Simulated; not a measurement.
# BNH (quartet): one geometry, many settings at distance B1–H3 = 2.188 Å, part 2 of 2

Gaussian basis; the settings change from run to run. The steps go on from the part before.

### 7 BCCD on ROHF/6-31G

in.yaml reads:

```yaml
crystal:
  periodic: [false, false, false]
  atoms:
    - {symbol: B, position_ang: [0.000000, -0.215653, 0.749651]}
    - {symbol: N, position_ang: [0.000000, 0.057000, -0.728338]}
    - {symbol: H, position_ang: [0.000000, 1.520972, 2.080619]}
basis:
  gaussian: {orbitals: 6-31G, fitting: {mean_field: def2-universal-jkfit}}
magnetization: {spin_polarized: false, initial_magnetization: 3}
correlation: {method: bccd, electrons: valence}
accuracy: high
scf: {omitted_lower_state_checks: [cluster_reference]}
output: {forces: true}
```

Run with:

```
> dft run in.yaml --threads 1 --pin off --events-out ev --progress --plain --max-ram 2393MiB
```

Standard output (excerpt; [...] marks lines left out):

```text
Functional definition: HF
  name "HF"
  cite "Fock, Z. Phys. 61, 126 (1930) doi:10.1007/BF01340294"
  parent pbe
[...]
170 factors; integrals over basis functions are off by at most 1.5e-1 eV
[...]
mean field -2161.34530266 eV, -79.4279748601 hartree, gradient 2.7e-8 eV, S^2 3.750000; 14 other end points of the search recorded, 0 dependent functions left out
2 core orbitals not correlated: weight in the atoms' cores, before any rotation towards them, 1.000 or more for the frozen orbitals, at most 0.000 for the correlated occupied ones
reference -2161.34530266 eV, -79.4279748601 hartree; 6, 3 occupied and 12, 15 virtual orbitals, 170 factors
second order -2.47235331 eV of doubles, -0.10428057 eV of singles
cycle   1  -3.14602615 eV  change   -5.7e-1 eV  update   9.3e-2
[...]
cycle  73  -4.00058829 eV  change  -7.8e-10 eV  update  5.9e-10
WARN: the results are in doubt because among natural orbitals full CI differs from the method by -0.178 eV
[...]
Total energy: -2165.34589095 eV, -79.5749937682 hartree
Atom 0 at     0.000000    -0.215653     0.749651 Å, force    -0.000000     0.513228    -1.595001 eV/Å
Atom 1 at     0.000000     0.057000    -0.728338 Å, force     0.000000    -0.148459     2.073806 eV/Å
Atom 2 at     0.000000     1.520972     2.080619 Å, force    -0.000000    -0.364769    -0.478806 eV/Å
Dipole moment:     0.000000    -0.239448     0.189199 e Å
In doubt: among natural orbitals full CI differs from the method by -0.178 eV
Checks for a lower state left out: cluster_reference
```

Run time: 1.3 s. Hardware: 1 thread of Arm Neoverse V1, shared host.

From the report: correlation -4.0006 eV; largest double amplitude 0.14. Mind the lines of doubt at the end of the log.

### 8 MRCISD+Q(relaxed)(5,7)/6-31G

in.yaml reads:

```yaml
crystal:
  periodic: [false, false, false]
  atoms:
    - {symbol: B, position_ang: [0.000000, -0.215653, 0.749651]}
    - {symbol: N, position_ang: [0.000000, 0.057000, -0.728338]}
    - {symbol: H, position_ang: [0.000000, 1.520972, 2.080619]}
basis:
  gaussian: {orbitals: 6-31G}
magnetization: {spin_polarized: false, initial_magnetization: 3}
hamiltonian: {pseudopotentials: {relativity: scalar}}
correlation: {method: fic_mrcisd_q_relaxed, electrons: outside_noble_gas, active_space: {window: {electrons: 5, orbitals: 7}, states: [{multiplicity: 4, weights: [1, 1, 0.5]}, {multiplicity: 6, weights: [1]}], root: 0}}
accuracy: high
```

Launched as before.

Standard output (excerpt; [...] marks lines left out):

```text
Functional definition: HF
  name "HF"
  cite "Fock, Z. Phys. 61, 126 (1930) doi:10.1007/BF01340294"
  parent pbe
[...]
478 factors; integrals over basis functions are off by at most 2.6e-9 eV
[...]
mean field -2162.27849587 eV, -79.4622690782 hartree, gradient 2.4e-8 eV, S^2 3.750000; 14 other end points of the search recorded, 0 dependent functions left out
reference -2162.27849587 eV, -79.4622690782 hartree; 8, 5 occupied and 12, 15 virtual orbitals, 478 factors
state -2163.67187249 eV, -79.5134747245 hartree
state -2163.26816328 eV, -79.4986386848 hartree
state -2162.94094508 eV, -79.4866136376 hartree
contracted CI cycle   1: correlation 0.00000000 eV, 0.0000000000 hartree, residual 1.24e1 eV
contracted CI cycle   2: correlation -2.38090618 eV, -0.0874966884 hartree, residual 2.71e0 eV
contracted CI cycle   3: correlation -2.53638385 eV, -0.0932103874 hartree, residual 1.52e0 eV
[...]
contracted CI cycle  13: correlation -2.38159963 eV, -0.0875221721 hartree, residual 9.18e-4 eV
contracted CI cycle  14: correlation -2.38159965 eV, -0.0875221729 hartree, residual 3.81e-4 eV
contracted CI cycle  15: correlation -2.38159966 eV, -0.0875221731 hartree, residual 1.70e-4 eV
contracted CI cycle  16: correlation -2.38159966 eV, -0.0875221731 hartree, residual 8.24e-5 eV
contracted CI cycle  17: correlation -2.38159966 eV, -0.0875221731 hartree, residual 4.48e-5 eV
contracted CI cycle  18: correlation -2.38159966 eV, -0.0875221731 hartree, residual 2.26e-5 eV
contracted CI cycle  19: correlation -2.38159966 eV, -0.0875221731 hartree, residual 9.55e-6 eV
contracted CI cycle  20: correlation -2.38159966 eV, -0.0875221731 hartree, residual 3.65e-6 eV
contracted CI cycle  21: correlation -2.38159966 eV, -0.0875221731 hartree, residual 1.50e-6 eV
state -2160.77657849 eV, -79.4070746327 hartree; corrected -2163.29208199 eV, -79.4995176810 hartree
Total energy: -2166.52317767 eV, -79.6182582574 hartree
Relativity: scalar
```

Wall time 6.5 s (1 thread of Arm Neoverse V1, shared host).

From the report: 130 determinants; active occupations (of the averaged states) 1.23, 1.21, 1.11, 0.98, 0.37, 0.08, 0.01.

### 9 MRCISD+Q(relaxed)(3,6)/6-31G

in.yaml reads:

```yaml
crystal:
  periodic: [false, false, false]
  atoms:
    - {symbol: B, position_ang: [0.000000, -0.215653, 0.749651]}
    - {symbol: N, position_ang: [0.000000, 0.057000, -0.728338]}
    - {symbol: H, position_ang: [0.000000, 1.520972, 2.080619]}
basis:
  gaussian: {orbitals: 6-31G}
magnetization: {spin_polarized: false, initial_magnetization: 3}
correlation: {method: fic_mrcisd_q_relaxed, electrons: outside_noble_gas, active_space: {window: {electrons: 3, orbitals: 6}}}
accuracy: high
```

The command is unchanged.

Standard output (excerpt; [...] marks lines left out):

```text
Functional definition: HF
  name "HF"
  cite "Fock, Z. Phys. 61, 126 (1930) doi:10.1007/BF01340294"
  parent pbe
[...]
478 factors; integrals over basis functions are off by at most 2.6e-9 eV
[...]
mean field -2161.34590377 eV, -79.4279969508 hartree, gradient 2.9e-8 eV, S^2 3.750000; 12 other end points of the search recorded, 0 dependent functions left out
reference -2161.34590377 eV, -79.4279969508 hartree; 8, 5 occupied and 12, 15 virtual orbitals, 478 factors
state -2161.51211045 eV, -79.4341049337 hartree
contracted CI cycle   1: correlation 0.00000000 eV, 0.0000000000 hartree, residual 1.26e1 eV
contracted CI cycle   2: correlation -2.58642194 eV, -0.0950492533 hartree, residual 4.08e0 eV
contracted CI cycle   3: correlation -3.01291512 eV, -0.1107225885 hartree, residual 2.15e0 eV
contracted CI cycle   4: correlation -3.15215069 eV, -0.1158394014 hartree, residual 1.18e0 eV
[...]
contracted CI cycle  22: correlation -4.14725061 eV, -0.1524086490 hartree, residual 2.48e-5 eV
contracted CI cycle  23: correlation -4.14725061 eV, -0.1524086490 hartree, residual 1.14e-5 eV
contracted CI cycle  24: correlation -4.14725061 eV, -0.1524086490 hartree, residual 5.29e-6 eV
contracted CI cycle  25: correlation -4.14725061 eV, -0.1524086490 hartree, residual 2.63e-6 eV
contracted CI cycle  26: correlation -4.14725061 eV, -0.1524086490 hartree, residual 1.47e-6 eV
contracted CI cycle  27: correlation -4.14725061 eV, -0.1524086490 hartree, residual 8.09e-7 eV
contracted CI cycle  28: correlation -4.14725061 eV, -0.1524086490 hartree, residual 4.07e-7 eV
state -2160.92932043 eV, -79.4126877953 hartree; corrected -2165.63890064 eV, -79.5857616756 hartree
state -2160.92932043 eV, -79.4126877953 hartree; corrected -2165.63890064 eV, -79.5857616756 hartree
WARN: the results are in doubt because another end's mean lies 0.583 eV lower, and its corrected mean 0.280 eV higher
Total energy: -2165.63890064 eV, -79.5857616756 hartree
In doubt: another end's mean lies 0.583 eV lower, and its corrected mean 0.280 eV higher
```

Wall time 3.8 s (1 thread of Arm Neoverse V1, shared host).

From the report: 12 determinants; active occupations 1.00, 0.99, 0.99, 0.01, 0.01, 0.00. Mind the lines of doubt at the end of the log.

### 10 NEVPT4(SD)(7,5)/STO-3G

in.yaml reads:

```yaml
crystal:
  periodic: [false, false, false]
  atoms:
    - {symbol: B, position_ang: [0.000000, -0.215653, 0.749651]}
    - {symbol: N, position_ang: [0.000000, 0.057000, -0.728338]}
    - {symbol: H, position_ang: [0.000000, 1.520972, 2.080619]}
basis:
  gaussian: {orbitals: STO-3G}
magnetization: {spin_polarized: false, initial_magnetization: 3}
correlation: {method: fic_nevpt4_sd, electrons: valence, active_space: {window: {electrons: 7, orbitals: 5}, states: [{multiplicity: 4, weights: [1, 1, 0.5, 1]}], root: 2}}
```

Launched as before.

Standard output (excerpt; [...] marks lines left out):

```text
Functional definition: HF
  name "HF"
  cite "Fock, Z. Phys. 61, 126 (1930) doi:10.1007/BF01340294"
  parent pbe
[...]
167 factors; integrals over basis functions are off by at most 2.6e-8 eV
[...]
mean field -2132.96720046 eV, -78.3850988397 hartree, gradient 1.7e-6 eV, S^2 3.750000; 11 other end points of the search recorded, 0 dependent functions left out
reference -2132.96720046 eV, -78.3850988397 hartree; 8, 5 occupied and 3, 6 virtual orbitals, 167 factors
state -2132.01638200 eV, -78.3501569060 hartree
state -2131.97762296 eV, -78.3487325374 hartree
state -2130.77116553 eV, -78.3043960448 hartree
state -2128.72178593 eV, -78.2290827334 hartree
state -2132.01638200 eV, -78.3501569060 hartree; corrected -2135.68022291 eV, -78.4848005757 hartree
state -2131.97762296 eV, -78.3487325374 hartree; corrected -2135.58166582 eV, -78.4811786696 hartree
[...]
state -2131.65653933 eV, -78.3369329315 hartree
state -2127.46866472 eV, -78.1830313784 hartree
state -2132.46422242 eV, -78.3666147378 hartree; corrected -2134.81634371 eV, -78.4530536007 hartree
state -2131.88823274 eV, -78.3454475075 hartree; corrected -2135.15648201 eV, -78.4655534527 hartree
state -2131.65653933 eV, -78.3369329315 hartree; corrected -2135.04914766 eV, -78.4616089884 hartree
state -2127.46866472 eV, -78.1830313784 hartree; corrected -2133.61845001 eV, -78.4090318193 hartree
state -2132.01638200 eV, -78.3501569060 hartree; corrected -2135.68022291 eV, -78.4848005757 hartree
state -2131.97762296 eV, -78.3487325374 hartree; corrected -2135.58166582 eV, -78.4811786696 hartree
state -2130.77116553 eV, -78.3043960448 hartree; corrected -2134.79411335 eV, -78.4522366501 hartree
state -2128.72178593 eV, -78.2290827334 hartree; corrected -2133.47634010 eV, -78.4038093766 hartree
the orbitals are reached from a further start. From the first start the search ends at -2130.75677406 eV, -78.3038671678 hartree
Total energy: -2134.79411335 eV, -78.4522366501 hartree
```

It took 0.88 s on 1 thread of Arm Neoverse V1, shared host.

From the report: 6 determinants; active occupations (of the averaged states) 1.71, 1.57, 1.57, 1.14, 1.00.

### 11 All runs side by side

Where basis and cores are those of an earlier FCI/6-31G run (-2165.6519 eV), and the state is the same kind, the miss against it is given. † marks a result that the program doubts.

| level | correlated | functions | energy (eV) | from FCI (meV) | time |
| --- | --- | --- | --- | --- | --- |
| NEVPT4(SD)(7,5)/6-31G* (excited root 1 of an average, relativity set) | outside noble gas | 32 | -2168.6160 |  | 2 s |
| BCCD(T) on ROHF/6-31G | outside noble gas | 20 | -2165.5696 | 82.4 | 2.4 s |
| NEVPT2(5,4)/def2-mTZVP † | valence | 41 | -2167.7318 |  | 2.5 s |
| CCSD(T) on UHF/6-31++G** | valence | 44 | -2168.2520 |  | 7.5 s |
| NEVPT2(9,7)/6-31G | outside noble gas | 20 | -2164.5755 |  | 0.24 s |
| BCCD on ROHF/6-31G † | valence | 20 | -2165.3459 | 306.0 | 1.3 s |
| MRCISD+Q(relaxed)(5,7)/6-31G (lowest root of an average, relativity set) | outside noble gas | 20 | -2166.5232 |  | 6.5 s |
| MRCISD+Q(relaxed)(3,6)/6-31G † | outside noble gas | 20 | -2165.6389 | 13.0 | 3.8 s |
| NEVPT4(SD)(7,5)/STO-3G (excited root 2 of an average) | valence | 11 | -2134.7941 |  | 0.88 s |

### 12 Results

This closing draws on all 2 parts.

| quantity | value |
| --- | --- |
| runs | 9 |
| quickest | NEVPT2(9,7)/6-31G, 0.24 s |
| slowest | CCSD(T) on UHF/6-31++G**, 7.5 s |

What this shows: Total energies in different bases, with other cores or another treatment of relativity can't be set against each other. CCSD(T) on UHF/6-31++G** took 31 times as long as NEVPT2(9,7)/6-31G; the jobs differ in more than the method. Among the correlated runs with a miss given, it spans +13 to +306 meV.
